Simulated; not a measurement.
Results of PBE0-D3(BJ) (PAW) for zinc-blende ZnTe.

Run with plane-wave cutoff 460 eV, 8×8×8 k mesh, Fermi–Dirac smearing 0.01 eV, scalar-relativistic PAW data made under PBE.

The direct gap at Γ against volume; x = 100 ln(V/27.565 Å³). One gap is withheld.

```json
[
 {"V (Å³/atom)": "26.187", "x": "-5.13", "gap (eV)": "3.317"},
 {"V (Å³/atom)": "26.876", "x": "-2.53", "gap (eV)": "3.169"},
 {"V (Å³/atom)": "27.565", "x": "0.00", "gap (eV)": "3.027"},
 {"V (Å³/atom)": "28.039", "x": "1.70", "gap (eV)": "2.932"},
 {"V (Å³/atom)": "28.943", "x": "4.88", "gap (eV)": "?"}
]
```

Question: Fit a straight line to the rows shown, give the volume deformation potential and predict the withheld gap.

Answer: Means of the 4 rows: x̄ = -1.490, ȳ = 3.1113 eV. Σ(x − x̄)(y − ȳ) = -1.5063 and Σ(x − x̄)² = 26.727, so the slope is -0.0564 eV per unit of x, and dE_g/d ln V = -5.6 eV. At x = 4.88: 3.1113 + (-0.0564) × (4.88 − (-1.490)) = 2.752 eV. The run gives 2.759 eV, 0.007 eV above the line, as the curve bends the same way over all rows.

Measured, for comparison: band gap 2.43 eV (zero-point renormalisation of 40 meV (experimental, the table's column) added back here, direct; inputs from Miglio et al. (2020), arXiv:2011.12765).

Spin–orbit coupling is not included; with these elements it can move the gap by several tenths of an eV or more.
